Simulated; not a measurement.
# HO+ (singlet): correlated methods under varied settings at distance O1–H2 = 0.831 Å

Aim: run HO+ (singlet) at one geometry under a spread of methods and options, and see what each costs and gives.

Program: an electronic-structure code, Gaussian basis. Level of theory: the settings change from run to run. These are calculated values, not measurements.

30 further runs of the same task are left out: 2 for a known fault of the program, 18 that didn't finish, 10 set aside as unsound or not needed.

**1. What is computed**

The geometry derives from a PBE0/def2-TZVP stationary point (not a proven minimum). One bond is set to the value named and the two fragments are kept rigid.

2 atoms, charge 1, spin multiplicity 1.

Atoms are counted from 1 here; the program's logs count them from 0.

Bond lengths: O1–H2 0.831 Å.

**2. HF/aug-cc-pVDZ**

Contents of in.yaml:

```yaml
crystal:
  periodic: [false, false, false]
  atoms:
    - {symbol: O, position_ang: [0.000000, 0.000000, 0.000000]}
    - {symbol: H, position_ang: [0.000000, 0.000000, 0.831000]}
basis:
  gaussian: {orbitals: aug-cc-pVDZ}
total_charge: 1
magnetization: {spin_polarized: false}
hamiltonian: {xc: hf}
accuracy: high
scf: {lower_state_search: off}
output: {orbitals: {seedname: orbitals}}
```

Command:

```bash
dft run in.yaml --threads 1 --pin off --events-out ev --progress --plain --max-ram 2393MiB
```

The program printed:

```text
Functional definition: HF
  name "HF"
  cite "Fock, Z. Phys. 61, 126 (1930) doi:10.1007/BF01340294"
  parent pbe
  exchange = exact_x
  correlation = 0
these checks for a lower state are left out or cut short: stability, starts, cluster_reference, orbital_swaps, neighbouring_geometries, increment
513 factors; integrals over basis functions are off by at most 2.9e-9 eV
mean field evaluation 1: about -2035.2248 eV, gradient 1.7e1 eV
mean field evaluation 2: about -2035.2241 eV, gradient 1.7e1 eV
mean field evaluation 4: about -2035.7148 eV, gradient 5.1e-1 eV
mean field evaluation 8: about -2035.7154 eV, gradient 1.3e-4 eV
mean field -2035.71538665 eV, -74.8111606019 hartree, gradient 9.5e-9 eV, S^2 0.000000; 0 other end points of the search recorded, 0 dependent functions left out
reference -2035.71538665 eV, -74.8111606019 hartree; 4, 4 occupied and 28, 28 virtual orbitals, 513 factors
Total energy: -2035.71538665 eV, -74.8111606019 hartree
Checks for a lower state left out: stability, starts, cluster_reference, orbital_swaps, neighbouring_geometries, increment
```

Wall time 0.18 s (1 thread of Arm Neoverse V1, shared host).

**3. CCSD on RHF/def2-TZVP**

Contents of in.yaml:

```yaml
crystal:
  periodic: [false, false, false]
  atoms:
    - {symbol: O, position_ang: [0.000000, 0.000000, 0.000000]}
    - {symbol: H, position_ang: [0.000000, 0.000000, 0.831000]}
basis:
  gaussian: {orbitals: def2-TZVP}
total_charge: 1
magnetization: {spin_polarized: false}
hamiltonian: {pseudopotentials: {relativity: scalar}}
correlation: {method: ccsd, electrons: valence, diis_vectors: 1}
scf: {omitted_lower_state_checks: [cluster_reference]}
```

The command is unchanged.

The program printed:

```text
Functional definition: HF
  name "HF"
  cite "Fock, Z. Phys. 61, 126 (1930) doi:10.1007/BF01340294"
  parent pbe
  exchange = exact_x
  correlation = 0
these checks for a lower state are left out or cut short: cluster_reference
254 factors; integrals over basis functions are off by at most 1.1e-3 eV
mean field evaluation 1: about -2037.1124 eV, gradient 2.0e1 eV
mean field evaluation 2: about -2037.1129 eV, gradient 2.0e1 eV
mean field evaluation 4: about -2037.6404 eV, gradient 6.1e-1 eV
mean field evaluation 8: about -2037.6410 eV, gradient 9.6e-5 eV
mean field evaluation 16: about -2037.6410 eV, gradient 3.1e-5 eV
mean field -2037.64100705 eV, -74.8819258465 hartree, gradient 2.5e-6 eV, S^2 0.000000; 2 other end points of the search recorded, 0 dependent functions left out; unrestricted orbitals would lower it
1 core orbitals not correlated: weight in the atoms' cores, before any rotation towards them, 1.000 or more for the frozen orbitals, at most 0.000 for the correlated occupied ones
reference -2037.64100705 eV, -74.8819258465 hartree; 3, 3 occupied and 33, 33 virtual orbitals, 254 factors
second order -4.27156717 eV of doubles, -0.00000000 eV of singles
cycle   1  -4.75067857 eV  change   -4.8e-1 eV  update   4.4e-2
cycle   2  -4.97769257 eV  change   -2.3e-1 eV  update   2.8e-2
cycle   3  -5.03269386 eV  change   -5.5e-2 eV  update   1.9e-2
cycle   4  -5.08254260 eV  change   -5.0e-2 eV  update   1.6e-2
cycle   5  -5.12769597 eV  change   -4.5e-2 eV  update   1.3e-2
cycle   6  -5.16961144 eV  change   -4.2e-2 eV  update   9.4e-3
cycle   7  -5.19803532 eV  change   -2.8e-2 eV  update   6.4e-3
cycle   8  -5.21395415 eV  change   -1.6e-2 eV  update   4.2e-3
cycle   9  -5.21886362 eV  change   -4.9e-3 eV  update   2.7e-3
cycle  10  -5.21935031 eV  change   -4.9e-4 eV  update   2.0e-3
cycle  11  -5.21803965 eV  change    1.3e-3 eV  update   1.7e-3
cycle  12  -5.21575685 eV  change    2.3e-3 eV  update   1.5e-3
cycle  13  -5.21263665 eV  change    3.1e-3 eV  update   1.4e-3
cycle  14  -5.20780055 eV  change    4.8e-3 eV  update   1.2e-3
cycle  15  -5.20295965 eV  change    4.8e-3 eV  update   9.4e-4
cycle  16  -5.19957539 eV  change    3.4e-3 eV  update   6.4e-4
cycle  17  -5.19839049 eV  change    1.2e-3 eV  update   4.0e-4
cycle  18  -5.19817353 eV  change    2.2e-4 eV  update   2.7e-4
cycle  19  -5.19831226 eV  change   -1.4e-4 eV  update   2.2e-4
cycle  20  -5.19855499 eV  change   -2.4e-4 eV  update   1.9e-4
cycle  21  -5.19885654 eV  change   -3.0e-4 eV  update   1.7e-4
cycle  22  -5.19931236 eV  change   -4.6e-4 eV  update   1.5e-4
cycle  23  -5.19987735 eV  change   -5.6e-4 eV  update   1.3e-4
cycle  24  -5.20040636 eV  change   -5.3e-4 eV  update   9.6e-5
cycle  25  -5.20067711 eV  change   -2.7e-4 eV  update   6.2e-5
cycle  26  -5.20075686 eV  change   -8.0e-5 eV  update   4.0e-5
cycle  27  -5.20075920 eV  change   -2.3e-6 eV  update   2.9e-5
cycle  28  -5.20073780 eV  change    2.1e-5 eV  update   2.4e-5
cycle  29  -5.20070765 eV  change    3.0e-5 eV  update   2.1e-5
cycle  30  -5.20066621 eV  change    4.1e-5 eV  update   1.9e-5
cycle  31  -5.20060558 eV  change    6.1e-5 eV  update   1.7e-5
cycle  32  -5.20053757 eV  change    6.8e-5 eV  update   1.4e-5
cycle  33  -5.20048476 eV  change    5.3e-5 eV  update   9.6e-6
cycle  34  -5.20046447 eV  change    2.0e-5 eV  update   6.1e-6
cycle  35  -5.20046111 eV  change    3.4e-6 eV  update   4.2e-6
cycle  36  -5.20046203 eV  change   -9.2e-7 eV  update   3.1e-6
cycle  37  -5.20046482 eV  change   -2.8e-6 eV  update   2.7e-6
cycle  38  -5.20047229 eV  change   -7.5e-6 eV  update   2.4e-6
cycle  39  -5.20047627 eV  change   -4.0e-6 eV  update   2.0e-6
cycle  40  -5.20048583 eV  change   -9.6e-6 eV  update   1.7e-6
cycle  41  -5.20049262 eV  change   -6.8e-6 eV  update   1.2e-6
Total energy: -2042.84149967 eV, -75.0730404253 hartree
Relativity: scalar
Checks for a lower state left out: cluster_reference
```

Wall time 0.36 s (1 thread of Arm Neoverse V1, shared host).

From the report: correlation -5.2005 eV; T1 0.005; largest double amplitude 0.36.

**4. CISDT/aug-cc-pVDZ**

Contents of in.yaml:

```yaml
crystal:
  periodic: [false, false, false]
  atoms:
    - {symbol: O, position_ang: [0.000000, 0.000000, 0.000000]}
    - {symbol: H, position_ang: [0.000000, 0.000000, 0.831000]}
basis:
  gaussian: {orbitals: aug-cc-pVDZ}
total_charge: 1
correlation: {active_space: {ras: {orbitals: [3, 0, 28], electrons: 6, max_holes: 3, max_particles: 3}, fixed_orbitals: true}}
scf: {lower_state_search: light}
```

Launched as before.

The program printed:

```text
Functional definition: HF
  name "HF"
  cite "Fock, Z. Phys. 61, 126 (1930) doi:10.1007/BF01340294"
  parent pbe
  exchange = exact_x
  correlation = 0
302 factors; integrals over basis functions are off by at most 7.0e-4 eV
mean field evaluation 1: about -2035.2254 eV, gradient 1.7e1 eV
mean field evaluation 2: about -2035.2241 eV, gradient 1.7e1 eV
mean field evaluation 4: about -2035.7148 eV, gradient 5.1e-1 eV
mean field evaluation 8: about -2035.7154 eV, gradient 1.2e-4 eV
mean field evaluation 16: about -2035.7154 eV, gradient 1.0e-4 eV
mean field -2035.71538621 eV, -74.8111605858 hartree, gradient 1.8e-6 eV, S^2 0.000000; 2 other end points of the search recorded, 0 dependent functions left out
reference -2035.71538621 eV, -74.8111605858 hartree; 4, 4 occupied and 28, 28 virtual orbitals, 302 factors
state -2040.46643545 eV, -74.9857584250 hartree
Total energy: -2040.46643545 eV, -74.9857584250 hartree
```

It took 0.99 s on 1 thread of Arm Neoverse V1, shared host.

From the report: 50,140 determinants.

**5. BCCD(T)/def2-mTZVP**

Contents of in.yaml:

```yaml
crystal:
  periodic: [false, false, false]
  atoms:
    - {symbol: O, position_ang: [0.000000, 0.000000, 0.000000]}
    - {symbol: H, position_ang: [0.000000, 0.000000, 0.831000]}
basis:
  gaussian: {orbitals: def2-mTZVP}
total_charge: 1
magnetization: {spin_polarized: true, initial_magnetization: 0}
hamiltonian: {xc: {name: PBE}}
correlation: {method: bccd_t, electrons: outside_noble_gas}
scf: {lower_state_search: light}
```

Same command.

The program printed:

```text
Functional definition: PBE
  name "PBE"
  cite "Perdew, Burke & Ernzerhof, Phys. Rev. Lett. 77, 3865 (1996) doi:10.1103/PhysRevLett.77.3865"
  parent pbe
  parameter kappa = 0.804
  parameter beta = 0.06672455060314922
  exchange = pbe_x(kappa = kappa, mu = beta*pi^2/3)
  correlation = pbe_c(beta = beta)
247 factors; integrals over basis functions are off by at most 8.0e-4 eV
mean field evaluation 1: about -2037.7670 eV, gradient 3.7e1 eV
mean field evaluation 2: about -2037.7595 eV, gradient 3.7e1 eV
mean field evaluation 4: about -2041.6917 eV, gradient 3.3e0 eV
mean field evaluation 8: about -2041.6917 eV, gradient 3.3e0 eV
mean field evaluation 16: about -2042.1270 eV, gradient 2.5e0 eV
mean field evaluation 32: about -2044.0017 eV, gradient 4.0e0 eV
mean field evaluation 64: about -2044.0988 eV, gradient 9.1e-5 eV
mean field -2044.09877861 eV, -75.1192445739 hartree, gradient 2.2e-6 eV, S^2 1.002048; 7 other end points of the search recorded, 0 dependent functions left out
1 core orbitals not correlated: weight in the atoms' cores, before any rotation towards them, 1.000 or more for the frozen orbitals, at most 0.000 for the correlated occupied ones
reference -2038.58016743 eV, -74.9164393538 hartree; 3, 3 occupied and 23, 23 virtual orbitals, 247 factors
second order -2.93154235 eV of doubles, -0.11854784 eV of singles
cycle   1  -3.38980199 eV  change   -3.4e-1 eV  update   3.5e-2
cycle   2  -3.52381922 eV  change   -1.3e-1 eV  update   2.5e-2
cycle   3  -3.60561421 eV  change   -8.2e-2 eV  update   2.2e-2
cycle   4  -3.80484674 eV  change   -2.0e-1 eV  update   1.9e-2
cycle   5  -3.95713976 eV  change   -1.5e-1 eV  update   1.0e-2
cycle   6  -3.95824181 eV  change   -1.1e-3 eV  update   2.6e-3
cycle   7  -3.97606351 eV  change   -1.8e-2 eV  update   9.7e-4
cycle   8  -3.96944017 eV  change    6.6e-3 eV  update   3.6e-4
cycle   9  -3.97109940 eV  change   -1.7e-3 eV  update   9.4e-5
cycle  10  -3.97068065 eV  change    4.2e-4 eV  update   2.8e-5
cycle  11  -3.97071469 eV  change   -3.4e-5 eV  update   4.5e-6
cycle  12  -3.97071971 eV  change   -5.0e-6 eV  update   9.9e-7
perturbative correction -0.35392249 eV, -0.0130064117 hartree
WARN: the results are in doubt because among natural orbitals full CI differs from the method by +2.639 eV
Total energy: -2042.90480963 eV, -75.0753670232 hartree
In doubt: among natural orbitals full CI differs from the method by +2.639 eV
```

Run time: 1.6 s. Hardware: 1 thread of Arm Neoverse V1, shared host.

From the report: ⟨S²⟩ of the determinant 1.002 (pure singlet: 0.00); correlation -4.3246 eV; largest double amplitude 0.42. The determinant is far from a pure spin state, so its energy mixes those of several spin states (harmless only where they are near-degenerate, as at dissociation). The program marks this result as in doubt; its last lines say why.

**6. MRCISD+Q(relaxed)(4,6)/aug-cc-pVDZ**

Contents of in.yaml:

```yaml
crystal:
  periodic: [false, false, false]
  atoms:
    - {symbol: O, position_ang: [0.000000, 0.000000, 0.000000]}
    - {symbol: H, position_ang: [0.000000, 0.000000, 0.831000]}
basis:
  gaussian: {orbitals: aug-cc-pVDZ, point_charges: [{charge: -0.50, position_ang: [4.876, -0.661, -0.594]}]}
total_charge: 1
correlation: {method: fic_mrcisd_q_relaxed, electrons: outside_noble_gas, active_space: {window: {electrons: 4, orbitals: 6}}}
scf: {lower_state_search: light}
```

The command is unchanged.

The program printed:

```text
Functional definition: HF
  name "HF"
  cite "Fock, Z. Phys. 61, 126 (1930) doi:10.1007/BF01340294"
  parent pbe
  exchange = exact_x
  correlation = 0
302 factors; integrals over basis functions are off by at most 7.0e-4 eV
mean field evaluation 1: about -2036.6517 eV, gradient 1.7e1 eV
mean field evaluation 2: about -2036.6504 eV, gradient 1.7e1 eV
mean field evaluation 4: about -2037.1403 eV, gradient 5.2e-1 eV
mean field evaluation 8: about -2037.1410 eV, gradient 3.3e-2 eV
mean field evaluation 16: about -2037.1572 eV, gradient 8.9e-2 eV
mean field evaluation 32: about -2037.1639 eV, gradient 1.8e-2 eV
mean field evaluation 64: about -2037.1542 eV, gradient 1.9e-1 eV
mean field -2037.16394997 eV, -74.8643943221 hartree, gradient 4.0e-6 eV, S^2 0.000000; 5 other end points of the search recorded, 0 dependent functions left out; unrestricted orbitals would lower it
reference -2037.16394997 eV, -74.8643943221 hartree; 4, 4 occupied and 28, 28 virtual orbitals, 302 factors
state -2039.25346142 eV, -74.9411824514 hartree
contracted CI cycle   1: correlation 0.00000000 eV, 0.0000000000 hartree, residual 1.86e1 eV
contracted CI cycle   2: correlation -2.56374217 eV, -0.0942157871 hartree, residual 3.40e0 eV
contracted CI cycle   3: correlation -2.66089390 eV, -0.0977860474 hartree, residual 8.31e-1 eV
contracted CI cycle   4: correlation -2.66685512 eV, -0.0980051182 hartree, residual 3.30e-1 eV
contracted CI cycle   5: correlation -2.66786394 eV, -0.0980421914 hartree, residual 1.23e-1 eV
contracted CI cycle   6: correlation -2.66801982 eV, -0.0980479200 hartree, residual 4.14e-2 eV
contracted CI cycle   7: correlation -2.66803630 eV, -0.0980485256 hartree, residual 1.44e-2 eV
contracted CI cycle   8: correlation -2.66803927 eV, -0.0980486349 hartree, residual 1.17e-2 eV
contracted CI cycle   9: correlation -2.66804112 eV, -0.0980487028 hartree, residual 7.63e-3 eV
contracted CI cycle  10: correlation -2.66804239 eV, -0.0980487494 hartree, residual 6.52e-3 eV
contracted CI cycle  11: correlation -2.66804290 eV, -0.0980487680 hartree, residual 3.68e-3 eV
contracted CI cycle  12: correlation -2.66804305 eV, -0.0980487737 hartree, residual 1.54e-3 eV
contracted CI cycle  13: correlation -2.66804308 eV, -0.0980487747 hartree, residual 5.78e-4 eV
state -2039.25346142 eV, -74.9411824514 hartree; corrected -2041.98547057 eV, -75.0415819361 hartree
Total energy: -2041.98547057 eV, -75.0415819361 hartree
```

It took 1.5 s on 1 thread of Arm Neoverse V1, shared host.

From the report: 225 determinants; active occupations 1.99, 1.01, 0.98, 0.01, 0.00, 0.00.

**7. CCSD/aug-cc-pVDZ**

Contents of in.yaml:

```yaml
crystal:
  periodic: [false, false, false]
  atoms:
    - {symbol: O, position_ang: [0.000000, 0.000000, 0.000000]}
    - {symbol: H, position_ang: [0.000000, 0.000000, 0.831000]}
basis:
  gaussian: {orbitals: aug-cc-pVDZ}
total_charge: 1
magnetization: {spin_polarized: true, initial_magnetization: 0}
hamiltonian: {xc: {name: r2SCAN}}
correlation: {method: ccsd, electrons: valence}
output: {forces: true}
```

Same command.

The program printed:

```text
Functional definition: r2SCAN
  name "r2SCAN"
  cite "Furness, Kaplan, Ning, Perdew & Sun, J. Phys. Chem. Lett. 11, 8208 (2020) doi:10.1021/acs.jpclett.0c02405"
  cite "Furness, Kaplan, Ning, Perdew & Sun, J. Phys. Chem. Lett. 11, 9248 (2020) doi:10.1021/acs.jpclett.0c03077"
  parent r2scan
  parameter k0 = 0.174
  parameter k1 = 0.065
  parameter a1 = 4.9479
  exchange = r2scan_x(k0 = k0, k1 = k1, a1 = a1)
  correlation = r2scan_c
302 factors; integrals over basis functions are off by at most 7.0e-4 eV
mean field evaluation 1: about -2039.6755 eV, gradient 2.8e1 eV
mean field evaluation 2: about -2039.6684 eV, gradient 2.8e1 eV
mean field evaluation 4: about -2042.4618 eV, gradient 1.9e0 eV
mean field evaluation 8: about -2042.4618 eV, gradient 1.9e0 eV
mean field evaluation 16: about -2042.5747 eV, gradient 8.4e-1 eV
mean field evaluation 32: about -2039.6755 eV, gradient 2.8e1 eV
mean field evaluation 64: about -2042.4675 eV, gradient 2.8e1 eV
mean field -2045.15346277 eV, -75.1580035020 hartree, gradient 1.6e-6 eV, S^2 1.004464; 7 other end points of the search recorded, 0 dependent functions left out
1 core orbitals not correlated: weight in the atoms' cores, before any rotation towards them, 1.000 or more for the frozen orbitals, at most 0.000 for the correlated occupied ones
reference -2038.27558410 eV, -74.9052461228 hartree; 3, 3 occupied and 28, 28 virtual orbitals, 302 factors
second order -2.90528852 eV of doubles, -0.03048618 eV of singles
cycle   1  -3.32375347 eV  change   -3.9e-1 eV  update   3.7e-2
cycle   2  -3.46741718 eV  change   -1.4e-1 eV  update   2.4e-2
cycle   3  -3.54396758 eV  change   -7.7e-2 eV  update   2.1e-2
cycle   4  -3.72448123 eV  change   -1.8e-1 eV  update   1.9e-2
cycle   5  -3.88469712 eV  change   -1.6e-1 eV  update   1.1e-2
cycle   6  -3.88281711 eV  change    1.9e-3 eV  update   2.6e-3
cycle   7  -3.89755350 eV  change   -1.5e-2 eV  update   1.0e-3
cycle   8  -3.89462204 eV  change    2.9e-3 eV  update   2.7e-4
cycle   9  -3.89445544 eV  change    1.7e-4 eV  update   5.9e-5
cycle  10  -3.89475285 eV  change   -3.0e-4 eV  update   2.1e-5
cycle  11  -3.89463056 eV  change    1.2e-4 eV  update   7.4e-6
cycle  12  -3.89467807 eV  change   -4.8e-5 eV  update   2.8e-6
cycle  13  -3.89467052 eV  change    7.5e-6 eV  update   6.0e-7
cycle  14  -3.89466921 eV  change    1.3e-6 eV  update   1.2e-7
WARN: the results are in doubt because among natural orbitals full CI differs from the method by +2.357 eV
the calculation of the forces begins
Total energy: -2042.17025331 eV, -75.0483725765 hartree
Atom 0 at     0.000000     0.000000     0.000000 Å, force     0.000000    -0.000000   -14.619762 eV/Å
Atom 1 at     0.000000     0.000000     0.831000 Å, force    -0.000000     0.000000    14.619762 eV/Å
Dipole moment:    -0.000000    -0.000000     0.339621 e Å
In doubt: among natural orbitals full CI differs from the method by +2.357 eV
```

It took 4.6 s on 1 thread of Arm Neoverse V1, shared host.

From the report: ⟨S²⟩ of the determinant 1.004 (pure singlet: 0.00); correlation -3.8947 eV; T1 0.005; largest double amplitude 0.41. The determinant is far from a pure spin state, so its energy mixes those of several spin states (harmless only where they are near-degenerate, as at dissociation). The orbitals are Kohn-Sham ones, so correlation energy and T1 don't compare with those on Hartree-Fock orbitals. The program marks this result as in doubt; its last lines say why.

(Part 1 of 2 ends here.)
